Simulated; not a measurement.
According to PBEsol (plane waves, PAW), Cu in the fcc (Cu type) structure (Fm-3m) relaxes to a = 3.563 Å. Cu has 12 nearest neighbours from 2.52 Å (cuboctahedral).

Electronic character: metallic (no gap).

Measured, for comparison: a (Å) 3.595 [static lattice; 0 K; as given in Gábor I. Csonka, John P. Perdew, Adrienn Ruzsinszky et al., Physical Review B (2009), arXiv:0903.4037] against 3.563. The calculation is for a static lattice.

The PBEsol relaxation kept the symmetry of its start. No spin polarisation was allowed.

Potentials: the earlier of the program's two PAW sets. The files were generated under PBE; for other functionals the program regenerates the frozen cores, and for LDA and PBEsol the local potential too.
